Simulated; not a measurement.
# C₆H₁₀: a spread of methods and bases

How do the results and run time of C₆H₁₀ respond when the settings are drawn wide?

Program: an electronic-structure code, Gaussian basis. Level of theory: the settings change from run to run. These are calculated values, not measurements.

## 1. The relaxed structure

An earlier PBE0-D4 in a triple-zeta def2 set relaxation fixed the geometry.

SMILES `CC1CC=CC1`, 16 atoms, charge 0, spin multiplicity 1.

Atoms are counted from 1 here; the program's logs count them from 0.

Bond lengths: C1–C2 1.515 Å, C1–H7 1.093 Å, C1–H8 1.094 Å, C1–H9 1.093 Å, C2–C3 1.540 Å, C2–C6 1.540 Å, C2–H10 1.096 Å, C3–C4 1.500 Å, C3–H11 1.094 Å, C3–H12 1.099 Å, C4–C5 1.328 Å, C4–H13 1.084 Å, C5–C6 1.500 Å, C5–H14 1.084 Å, C6–H15 1.099 Å, C6–H16 1.094 Å. Angles: C2–C1–H7 111.4°, C2–C1–H8 110.7°, C2–C1–H9 111.4°, H7–C1–H8 107.7°, H7–C1–H9 107.6°, H8–C1–H9 107.7°, C1–C2–C3 114.5°, C1–C2–C6 114.5°, C1–C2–H10 108.7°, C3–C2–C6 104.6°, C3–C2–H10 107.0°, C6–C2–H10 107.0°, C2–C3–C4 103.3°, C2–C3–H11 112.4°, C2–C3–H12 111.2°, C4–C3–H11 113.4°, C4–C3–H12 110.3°, H11–C3–H12 106.3° and more.

## 2. wB97X-V/ANO-RCC-VTZP

Options: coordinates scaled by 0.92, the search for lower states set to full.

File in.yaml:

```yaml
crystal:
  periodic: [false, false, false]
  atoms:
    - {symbol: C, position_ang: [-0.325073, -0.553857, 1.653918]}
    - {symbol: C, position_ang: [0.204518, 0.125673, 0.557873]}
    - {symbol: C, position_ang: [0.831202, -0.705361, -0.403181]}
    - {symbol: C, position_ang: [0.603681, -0.043607, -1.592417]}
    - {symbol: C, position_ang: [-0.254083, 0.818560, -1.472216]}
    - {symbol: C, position_ang: [-0.741949, 0.875733, -0.182765]}
    - {symbol: H, position_ang: [0.386190, -1.065938, 2.147390]}
    - {symbol: H, position_ang: [-1.028054, -1.211836, 1.359962]}
    - {symbol: H, position_ang: [-0.753156, 0.079838, 2.307244]}
    - {symbol: H, position_ang: [0.902950, 0.774769, 0.886157]}
    - {symbol: H, position_ang: [1.807731, -0.849403, -0.206407]}
    - {symbol: H, position_ang: [0.407105, -1.623234, -0.425104]}
    - {symbol: H, position_ang: [1.061386, -0.279925, -2.446404]}
    - {symbol: H, position_ang: [-0.599136, 1.389368, -2.213664]}
    - {symbol: H, position_ang: [-1.660123, 0.454388, -0.135373]}
    - {symbol: H, position_ang: [-0.843209, 1.814831, 0.164989]}
basis:
  gaussian: {orbitals: ANO-RCC-VTZP}
hamiltonian: {xc: {name: wB97X-V}}
scf: {lower_state_search: full}
```

On the command line:

```sh
$ dft run in.yaml --threads 2 --pin off --events-out ev --progress --plain --max-ram 31744MiB --backend cuda --devices 0, --max-vram 18GiB
```

What it wrote:

```text
Functional definition: wB97X-V
  name "wB97X-V"
  cite "Mardirossian & Head-Gordon, Phys. Chem. Chem. Phys. 16, 9904 (2014) doi:10.1039/C3CP54374A"
  cite "Becke, J. Chem. Phys. 107, 8554 (1997) doi:10.1063/1.475007"
  cite "Vydrov & Van Voorhis, J. Chem. Phys. 133, 244103 (2010) doi:10.1063/1.3521275"
  parameter omega = 0.3/bohr
  parameter cx = 0.167
  parameter cx1 = 0.603
  parameter cx2 = 1.194
  parameter css0 = 0.556
  parameter css1 = -0.257
  parameter cos0 = 1.219
  parameter cos1 = -1.850
  parameter b = 6.0
  parameter c = 0.01
  exchange = spin_sum(e_x_unif_sr(omega)*poly(b97_u_x, 1 - cx, cx1, cx2)) + cx*exact_x_sr(omega) + exact_x_lr(omega)
  correlation = spin_sum(e_c_pw_same_spin*poly(b97_u_same, css0, css1))
      + integral(e_c_pw_opposite_spin*poly(b97_u_opposite, cos0, cos1)) + vv10(b, c)
1848 factors; their error is unknown
570 factors; integrals over basis functions are off by at most 2.6e-6 eV
mean field evaluation 1: about -6375.5207 eV, gradient 6.5e1 eV
mean field evaluation 2: about -6379.3887 eV, gradient 5.0e1 eV
mean field evaluation 4: about -6384.5640 eV, gradient 1.6e0 eV
mean field evaluation 8: about -6384.5819 eV, gradient 5.7e-2 eV
mean field evaluation 16: about -6384.5349 eV, gradient 4.2e-5 eV
mean field -6384.53492032 eV, -234.6273307287 hartree, gradient 4.2e-5 eV, S^2 0.000000; 0 other end points of the search recorded, 0 dependent functions left out
reference -6384.53491724 eV, -234.6273306153 hartree; 23, 23 occupied and 297, 297 virtual orbitals, 1848 factors
Total energy: -6384.53491724 eV, -234.6273306153 hartree
Relativity: scalar
```

It took 4.9 s on 1 × H100 (card shared with other runs) with 2 threads of AMD EPYC 7R13, shared host; peak host memory 1.1 GiB.

## 3. B2PLYP/def2-TZVPD

Options: density fitting with cc-pVTZ-jkfit, high accuracy.

File in.yaml:

```yaml
crystal:
  periodic: [false, false, false]
  atoms:
    - {symbol: C, position_ang: [-0.353340, -0.602019, 1.797736]}
    - {symbol: C, position_ang: [0.222303, 0.136601, 0.606384]}
    - {symbol: C, position_ang: [0.903480, -0.766697, -0.438241]}
    - {symbol: C, position_ang: [0.656175, -0.047398, -1.730889]}
    - {symbol: C, position_ang: [-0.276177, 0.889739, -1.600235]}
    - {symbol: C, position_ang: [-0.806467, 0.951884, -0.198658]}
    - {symbol: H, position_ang: [0.419772, -1.158628, 2.334119]}
    - {symbol: H, position_ang: [-1.117450, -1.317213, 1.478220]}
    - {symbol: H, position_ang: [-0.818648, 0.086781, 2.507874]}
    - {symbol: H, position_ang: [0.981467, 0.842140, 0.963215]}
    - {symbol: H, position_ang: [1.964925, -0.923265, -0.224355]}
    - {symbol: H, position_ang: [0.442505, -1.764384, -0.462069]}
    - {symbol: H, position_ang: [1.153681, -0.304266, -2.659134]}
    - {symbol: H, position_ang: [-0.651235, 1.510182, -2.406156]}
    - {symbol: H, position_ang: [-1.804481, 0.493900, -0.147145]}
    - {symbol: H, position_ang: [-0.916531, 1.972642, 0.179336]}
basis:
  gaussian: {orbitals: def2-TZVPD, fitting: {mean_field: cc-pVTZ-jkfit}}
hamiltonian: {xc: {name: B2PLYP}}
accuracy: high
```

Same command.

What it wrote:

```text
Functional definition: B2PLYP
  name "B2PLYP"
  cite "Grimme, J. Chem. Phys. 124, 034108 (2006) doi:10.1063/1.2148954"
  cite "Becke, Phys. Rev. A 38, 3098 (1988) doi:10.1103/PhysRevA.38.3098"
  cite "Lee, Yang & Parr, Phys. Rev. B 37, 785 (1988) doi:10.1103/PhysRevB.37.785"
  parameter a = 0.53
  parameter c = 0.27
  exchange = (1 - a)*b88_x + a*exact_x
  correlation = (1 - c)*lyp_c + c*(mp2_os + mp2_ss)
774 factors; integrals over basis functions are off by at most 3.3e-1 eV
mean field evaluation 1: about -6363.6345 eV, gradient 5.9e1 eV
mean field evaluation 2: about -6363.6407 eV, gradient 5.9e1 eV
mean field evaluation 4: about -6371.9887 eV, gradient 5.3e0 eV
mean field evaluation 8: about -6372.0538 eV, gradient 5.3e-2 eV
mean field evaluation 16: about -6372.0538 eV, gradient 1.6e-5 eV
mean field -6372.05383882 eV, -234.1686594433 hartree, gradient 8.0e-8 eV, S^2 0.000000; 0 other end points of the search recorded, 0 dependent functions left out
6 core orbitals not correlated: weight in the atoms' cores, before any rotation towards them, 1.000 or more for the frozen orbitals, at most 0.000 for the correlated occupied ones
reference -6372.05387331 eV, -234.1686607109 hartree; 17, 17 occupied and 289, 289 virtual orbitals, 774 factors
second order -32.57414856 eV of doubles, -0.00000000 eV of singles
Total energy: -6380.84889342 eV, -234.4918717385 hartree
```

Wall time 2 s (1 × H100 (card shared with other runs) with 2 threads of AMD EPYC 7R13, shared host); peak host memory 1.2 GiB.

## 4. B97M-V/aug-pcseg-2

This run has multiplicity 3, restricted open-shell orbitals.

in.yaml: that of step 3 with these lines changed.

```diff
@@ -20,4 +20,4 @@
 basis:
-  gaussian: {orbitals: def2-TZVPD, fitting: {mean_field: cc-pVTZ-jkfit}}
-hamiltonian: {xc: {name: B2PLYP}}
-accuracy: high
+  gaussian: {orbitals: aug-pcseg-2}
+magnetization: {spin_polarized: false, initial_magnetization: 2}
+hamiltonian: {xc: {name: B97M-V}}
```

The command is unchanged.

What it wrote:

```text
Functional definition: B97M-V
  name "B97M-V"
  cite "Mardirossian & Head-Gordon, J. Chem. Phys. 142, 074111 (2015) doi:10.1063/1.4907719"
  cite "Becke, J. Chem. Phys. 107, 8554 (1997) doi:10.1063/1.475007"
  cite "Vydrov & Van Voorhis, J. Chem. Phys. 133, 244103 (2010) doi:10.1063/1.3521275"
  # Of w^i u^j: cxij and so on, Table III.
  parameter cx00 = 1.000
  parameter cx01 = 1.308
  parameter cx02 = 1.901
  parameter cx10 = 0.416
  parameter cx11 = 3.070
  parameter css00 = 1.000
  parameter css02 = -1.855
  parameter css10 = -5.668
  parameter css32 = -20.497
  parameter css42 = -20.364
  parameter cos00 = 1.000
  parameter cos01 = 1.573
  parameter cos03 = -6.298
  parameter cos10 = 2.535
  parameter cos32 = -6.427
  parameter b = 6.0
  parameter c = 0.01
  gx(w, u) = cx00 + cx01*u + cx02*u^2 + (cx10 + cx11*u)*w
  gss(w, u) = css00 + css02*u^2 + css10*w + (css32*w^3 + css42*w^4)*u^2
  gos(w, u) = cos00 + cos01*u + cos03*u^3 + cos10*w + cos32*w^3*u^2
  exchange = spin_sum(e_x_unif_s*gx(b97_w, b97_u_x))
  correlation = spin_sum(e_c_pw_mod_same_spin*gss(b97_w, b97_u_same))
      + integral(e_c_pw_mod_opposite_spin*gos(b97_w_opposite, b97_u_opposite)) + vv10(b, c)
1830 factors; their error is unknown
mean field evaluation 1: about -6364.7208 eV, gradient 8.2e1 eV
mean field evaluation 2: about -6306.5731 eV, gradient 1.6e2 eV
mean field evaluation 4: about -6378.4101 eV, gradient 3.1e1 eV
mean field evaluation 8: about -6380.4228 eV, gradient 1.8e1 eV
mean field evaluation 16: about -6382.8228 eV, gradient 1.6e-2 eV
mean field evaluation 32: about -6381.5702 eV, gradient 2.9e0 eV
mean field evaluation 64: about -6381.3279 eV, gradient 4.8e0 eV
mean field -6382.82278678 eV, -234.5644109815 hartree, gradient 1.5e-5 eV, S^2 2.000000; 8 other end points of the search recorded, 1 dependent functions left out
reference -6382.82295753 eV, -234.5644172563 hartree; 24, 22 occupied and 481, 483 virtual orbitals, 1830 factors
Total energy: -6382.82295753 eV, -234.5644172563 hartree
```

Run time: 9.5 s. Hardware: 1 × H100 (card shared with other runs) with 2 threads of AMD EPYC 7R13, shared host; peak host memory 1.3 GiB.

## 5. wB97X/STO-3G

Set apart from the defaults: charge +1, multiplicity 2, relativity set to scalar, high accuracy.

in.yaml: that of step 4 with these lines changed.

```diff
@@ -20,4 +20,6 @@
 basis:
-  gaussian: {orbitals: aug-pcseg-2}
-magnetization: {spin_polarized: false, initial_magnetization: 2}
-hamiltonian: {xc: {name: B97M-V}}
+  gaussian: {orbitals: STO-3G}
+total_charge: 1
+magnetization: {spin_polarized: true, initial_magnetization: 1}
+hamiltonian: {xc: {name: wB97X}, pseudopotentials: {relativity: scalar}}
+accuracy: high
```

On the command line:

```sh
$ dft run in.yaml --threads 2 --pin off --events-out ev --progress --plain --max-ram 31744MiB --backend cpu
```

What it wrote:

```text
Functional definition: wB97X
  name "wB97X"
  cite "Chai & Head-Gordon, J. Chem. Phys. 128, 084106 (2008) doi:10.1063/1.2834918"
  cite "Becke, J. Chem. Phys. 107, 8554 (1997) doi:10.1063/1.475007"
  parameter omega = 0.3/bohr
  parameter cx = 0.157706
  parameter cx1 = 0.726479
  parameter cx2 = 1.04760
  parameter cx3 = -5.70635
  parameter cx4 = 13.2794
  parameter css1 = -4.33879
  parameter css2 = 18.2308
  parameter css3 = -31.7430
  parameter css4 = 17.2901
  parameter cos1 = 2.37031
  parameter cos2 = -11.3995
  parameter cos3 = 6.58405
  parameter cos4 = -3.78132
  # The coefficients of nought are those of the uniform gas.
  exchange = spin_sum(e_x_unif_sr(omega)*poly(b97_u_x, 1 - cx, cx1, cx2, cx3, cx4)) + cx*exact_x_sr(omega)
      + exact_x_lr(omega)
  correlation = spin_sum(e_c_pw_same_spin*poly(b97_u_same, 1, css1, css2, css3, css4))
      + integral(e_c_pw_opposite_spin*poly(b97_u_opposite, 1, cos1, cos2, cos3, cos4))
930 factors; integrals over basis functions are off by at most 2.1e-9 eV
316 factors; integrals over basis functions are off by at most 9.1e-10 eV
mean field evaluation 1: about -6301.2066 eV, gradient 9.9e0 eV
mean field evaluation 2: about -6301.7849 eV, gradient 4.3e0 eV
mean field evaluation 4: about -6301.9139 eV, gradient 2.0e-1 eV
mean field evaluation 8: about -6301.8186 eV, gradient 1.8e-2 eV
mean field evaluation 16: about -6301.8187 eV, gradient 1.1e-4 eV
mean field -6301.81865663 eV, -231.5875641051 hartree, gradient 3.2e-8 eV, S^2 0.751612; 0 other end points of the search recorded, 0 dependent functions left out
reference -6301.81865421 eV, -231.5875640161 hartree; 23, 22 occupied and 17, 18 virtual orbitals, 930 factors
Total energy: -6301.81865421 eV, -231.5875640161 hartree
Relativity: scalar
```

Run time: 18 s. Hardware: 2 threads of AMD EPYC 7R13, shared host; peak memory 0.87 GiB.

⟨S²⟩ 0.752.

## 6. B3LYP/STO-3G

in.yaml: that of step 5 with these lines changed.

```diff
@@ -21,5 +21,2 @@
   gaussian: {orbitals: STO-3G}
-total_charge: 1
-magnetization: {spin_polarized: true, initial_magnetization: 1}
-hamiltonian: {xc: {name: wB97X}, pseudopotentials: {relativity: scalar}}
-accuracy: high
+hamiltonian: {xc: {name: B3LYP}}
```

Launched as before.

What it wrote:

```text
Functional definition: B3LYP
  name "B3LYP"
  cite "Stephens, Devlin, Chabalowski & Frisch, J. Phys. Chem. 98, 11623 (1994) doi:10.1021/j100096a001"
  cite "Becke, Phys. Rev. A 38, 3098 (1988) doi:10.1103/PhysRevA.38.3098"
  cite "Lee, Yang & Parr, Phys. Rev. B 37, 785 (1988) doi:10.1103/PhysRevB.37.785"
  cite "Vosko, Wilk & Nusair, Can. J. Phys. 58, 1200 (1980) doi:10.1139/p80-159"
  parameter a0 = 0.2
  parameter ax = 0.72
  parameter ac = 0.81
  exchange = (1 - a0 - ax)*slater_x + ax*b88_x + a0*exact_x
  correlation = (1 - ac)*vwn_rpa_c + ac*lyp_c
568 factors; integrals over basis functions are off by at most 3.8e-5 eV
mean field evaluation 1: about -6308.2492 eV, gradient 5.6e0 eV
mean field evaluation 2: about -6308.3329 eV, gradient 3.1e0 eV
mean field evaluation 4: about -6308.3602 eV, gradient 6.9e-2 eV
mean field evaluation 8: about -6308.2818 eV, gradient 2.2e-3 eV
mean field -6308.28183458 eV, -231.8250815138 hartree, gradient 5.0e-5 eV, S^2 0.000000; 0 other end points of the search recorded, 0 dependent functions left out
reference -6308.28205027 eV, -231.8250894403 hartree; 23, 23 occupied and 17, 17 virtual orbitals, 568 factors
Total energy: -6308.28205027 eV, -231.8250894403 hartree
```

Wall time 0.8 s (2 threads of AMD EPYC 7R13, shared host).

(Continued in part 2 of 2.)
